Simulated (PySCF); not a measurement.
# HNO2 (nitrous acid): PBE/STO-3G

What is the vertical ionisation energy of HNO2 (nitrous acid) at PBE/STO-3G? 

Program for the calculation: PySCF 2.14.0.

7 further runs of the same task are left out: 7 set aside as unsound or not needed.

## (1) The molecule

The species is HNO2 (4 atoms), meant as a singlet with charge 0. As SMILES, `O=NO`. The shape is that of a PBE0-D4/def2-TZVP optimisation.

Bond lengths: O1–N2 1.162 Å, N2–O3 1.397 Å, O3–H4 0.967 Å. Angles: O1–N2–O3 111.2°, N2–O3–H4 102.9°.

## (2) A single-point energy at PBE/STO-3G

File calc.py:

```python
from pyscf import gto, dft

molecule = gto.M(
    atom='O 0.413650 0.047230 1.437260; N 0.320150 -0.419400 0.377370; O -0.362650 0.434660 -0.492650; H -0.371140 -0.062490 -1.321980',
    verbose=4,
    max_memory=1860,
    charge=0,
    basis='sto-3g',
)

mf = dft.RKS(molecule)
mf.xc = 'pbe'
mf.grids.level = 5
mf.conv_tol = 1e-10
mf.kernel()
if not mf.converged:
    mf = mf.newton().run(mf.mo_coeff, mf.mo_occ)

e_final = mf.e_tot
print(f'total energy: {e_final:.8f} hartree')
```

The run is started by

```
$ OMP_NUM_THREADS=1 python calc.py
```

What it wrote:

```text
PySCF version 2.14.0

[INPUT] num. atoms = 4
[INPUT] num. electrons = 24
[INPUT] charge = 0
[INPUT] spin (= nelec alpha-beta = 2S) = 0
[INPUT] symmetry False subgroup None
[INPUT] Mole.unit = angstrom
[INPUT] Symbol           X                Y                Z      unit          X                Y                Z       unit  Magmom
[INPUT]  1 O      0.413650000000   0.047230000000   1.437260000000 AA    0.781685211426   0.089251764863   2.716027769792 Bohr   0.0
[INPUT]  2 N      0.320150000000  -0.419400000000   0.377370000000 AA    0.604995818780  -0.792551136643   0.713125947627 Bohr   0.0
[INPUT]  3 O     -0.362650000000   0.434660000000  -0.492650000000 AA   -0.685309179074   0.821388357303  -0.930973575267 Bohr   0.0
[INPUT]  4 H     -0.371140000000  -0.062490000000  -1.321980000000 AA   -0.701352953871  -0.118088985524  -2.498180142153 Bohr   0.0

nuclear repulsion = 70.5538671393817
number of shells = 10
number of NR pGTOs = 48
number of NR cGTOs = 16
basis = sto-3g
ecp = {}

******** <class 'pyscf.dft.rks.RKS'> ********
method = RKS
initial guess = minao
damping factor = 0
level_shift factor = 0
DIIS = <class 'pyscf.scf.diis.CDIIS'>
diis_start_cycle = 1
diis_space = 8
diis_damp = 0
SCF conv_tol = 1e-10
SCF conv_tol_grad = None
SCF max_cycles = 50
direct_scf = True
direct_scf_tol = 1e-13
XC library pyscf.dft.libxc version 7.0.0
    S. Lehtola, C. Steigemann, M. J.T. Oliveira, and M. A.L. Marques.,  SoftwareX 7, 1–5 (2018)
XC functionals = pbe
    J. P. Perdew, K. Burke, and M. Ernzerhof.,  Phys. Rev. Lett. 77, 3865 (1996)
    J. P. Perdew, K. Burke, and M. Ernzerhof.,  Phys. Rev. Lett. 78, 1396 (1997)
    J. P. Perdew, K. Burke, and M. Ernzerhof.,  Phys. Rev. Lett. 77, 3865 (1996)
    J. P. Perdew, K. Burke, and M. Ernzerhof.,  Phys. Rev. Lett. 78, 1396 (1997)
radial grids:
    Treutler-Ahlrichs [JCP 102, 346 (1995); DOI:10.1063/1.469408] (M4) radial grids

becke partition: Becke, JCP 88, 2547 (1988); DOI:10.1063/1.454033
pruning grids: <function nwchem_prune>
grids dens level: 5
symmetrized grids: False
atomic radii adjust function: <function treutler_atomic_radii_adjust>
small_rho_cutoff = 0
Set gradient conv threshold to 1e-05
Initial guess from minao.
tot grids = 151616
init E= -203.283414529214
  HOMO = -0.223163795020182  LUMO = -0.0631911861693322  gap/eV = 4.35308
cycle= 1 E= -202.544004239361  delta_E= 0.739  |g|= 0.685  |ddm|= 2.98
  HOMO = -0.0112026366530634  LUMO = 0.0441911888050455  gap/eV = 1.50734
cycle= 2 E= -202.179376409441  delta_E= 0.365  |g|=  1.3  |ddm|= 2.15
  HOMO = -0.0786526510032347  LUMO = 0.0232307672810866  gap/eV = 2.77239
cycle= 3 E= -202.654352961849  delta_E= -0.475  |g|= 0.296  |ddm|= 1.53
  HOMO = -0.0767025232121629  LUMO = 0.0273199844272148  gap/eV = 2.83060
cycle= 4 E= -202.676792063966  delta_E= -0.0224  |g|= 0.107  |ddm|= 0.502
  HOMO = -0.0847638451381079  LUMO = 0.0166004928870441  gap/eV = 2.75826
cycle= 5 E= -202.680919868538  delta_E= -0.00413  |g|= 0.00716  |ddm|= 0.171
  HOMO = -0.0835375900898765  LUMO = 0.0178271035920199  gap/eV = 2.75827
cycle= 6 E= -202.680945084595  delta_E= -2.52e-05  |g|= 0.000771  |ddm|= 0.0165
  HOMO = -0.0837375324425155  LUMO = 0.0175577919285085  gap/eV = 2.75639
cycle= 7 E= -202.680945317527  delta_E= -2.33e-07  |g|= 0.000216  |ddm|= 0.00178
  HOMO = -0.0837312549197095  LUMO = 0.0175685270153049  gap/eV = 2.75651
cycle= 8 E= -202.680945333826  delta_E= -1.63e-08  |g|= 3.35e-05  |ddm|= 0.00028
  HOMO = -0.0837308964964217  LUMO = 0.0175694168922791  gap/eV = 2.75652
cycle= 9 E= -202.680945334194  delta_E= -3.67e-10  |g|= 1.83e-06  |ddm|= 4.26e-05
  HOMO = -0.0837308417551377  LUMO = 0.0175695024919653  gap/eV = 2.75652
cycle= 10 E= -202.680945334195  delta_E= -9.09e-13  |g|= 1.08e-07  |ddm|= 2.45e-06
  HOMO = -0.0837308464904004  LUMO = 0.0175694828360892  gap/eV = 2.75652
Extra cycle  E= -202.680945334195  delta_E= -5.68e-14  |g|= 3.09e-07  |ddm|= 5.44e-07
converged SCF energy = -202.680945334195
total energy: -202.68094533 hartree
```

Run time: 2.1 s. Hardware: 1 thread of Arm Neoverse V2, shared host; peak memory 0.18 GiB.

## (3) The doublet cation

File job.py:

```python
from pyscf import gto, dft

mol = gto.M(
    atom='''
O      0.781685     0.089252     2.716028
N      0.604996    -0.792551     0.713126
O     -0.685309     0.821388    -0.930974
H     -0.701353    -0.118089    -2.498180
''',
    verbose=3,
    max_memory=1860,
    basis='sto-3g',
    unit='bohr',
    charge=1,
    spin=1,
)

ks = dft.UKS(mol, xc='pbe')
ks.conv_tol = 1e-10
ks.grids.level = 5
ks.kernel()
if not ks.converged:
    ks = ks.newton().run(ks.mo_coeff, ks.mo_occ)

e_final = ks.e_tot
print('Final energy', e_final)
```

The run is started by

```
$ OMP_NUM_THREADS=1 python job.py
```

What it wrote:

```text
converged SCF energy = -202.380709744567  <S^2> = 0.75244725  2S+1 = 2.0024458
Final energy -202.38070974456662
```

It took 3.9 s on 1 thread of Arm Neoverse V2, shared host; peak memory 0.19 GiB.

## (4) What came out

Level: PBE/STO-3G.

| quantity | value |
| --- | --- |
| singlet HNO2: total energy | -202.68095 Eh |
| singlet HNO2: dipole moment | 1.76 D |
| singlet HNO2: HOMO energy | -2.28 eV |
| singlet HNO2: LUMO energy | 0.48 eV |
| singlet HNO2: HOMO–LUMO gap | 2.76 eV |
| doublet cation: total energy | -202.38071 Eh |
| doublet cation: HOMO energy (highest over α and β) | -15.51 eV |
| doublet cation: LUMO energy (lowest over α and β) | -13.98 eV |
| doublet cation: ⟨S²⟩ | 0.752 |
| vertical ionisation energy (to the doublet cation) | 8.170 eV |

The vertical ionisation energy comes to 8.17 eV (788 kJ/mol). The negative HOMO energy of the first species, 2.28 eV, lies 5.89 eV below that difference. In a minimal basis such a difference can be off by several eV, whatever the method. Mulliken charges (doublet cation) run from +0.05 on O3 to +0.39 on H4.
